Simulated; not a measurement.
In plane-wave PAW r²SCAN, BN in the zinc blende structure (F-43m) relaxes to a = 3.610 Å. N has 4 nearest neighbours from 1.56 Å (tetrahedral); B has 4 nearest neighbours from 1.56 Å (tetrahedral). Against the elements it lies at -1.31 eV/atom, with no fitted shifts.

It is gapped at this level: 5.00 eV (indirect). The valence maximum lies at Γ and the conduction minimum at X (3 equivalent valleys). The screened hybrid HSE06 puts the gap at 5.79 eV. Electrons at the band edge weigh 0.29, 0.29, 0.87 mₑ (principal values).

The bulk modulus is 392 GPa. The relaxed-ion elastic constants in GPa are C11 = 824, C12 = 176, C44 = 467. The elastic constants imply a Debye temperature near 1940 K. Perturbation theory gives ε∞ = 4.45. Letting the ions move raises it to ε0 = 6.93. Born charges are N -1.98, B +1.98 e. The phonon dispersion is stable (no imaginary branch). Without the LO–TO term the highest mode at Γ lies at 1044 cm⁻¹. Bader charges are N -2.26, B +2.26 e.

Measured, for comparison: gap (eV) 6.20 [room temperature; 300 K; as given in arXiv:1206.3780] against 5.00; HSE06 5.79; a (Å) 3.593 [static lattice; 0 K; as given in Tamar Goldzak, Xiao Wang, Hong-Zhou Ye et al., The Journal of Chemical Physics (2022), arXiv:2208.04865] against 3.610; B₀ (GPa) 410 [static lattice; 0 K; as given in Daniel Mejia-Rodriguez, S. B. Trickey, Physical review. B. (2018), arXiv:1807.09216] against 392. The calculation is for a static lattice.

Symmetry was held in the r²SCAN relaxation. The references are the lowest solids computed at this level, not always the standard phases (solids in place of the gases).

Potentials: the later of the program's two PAW sets.
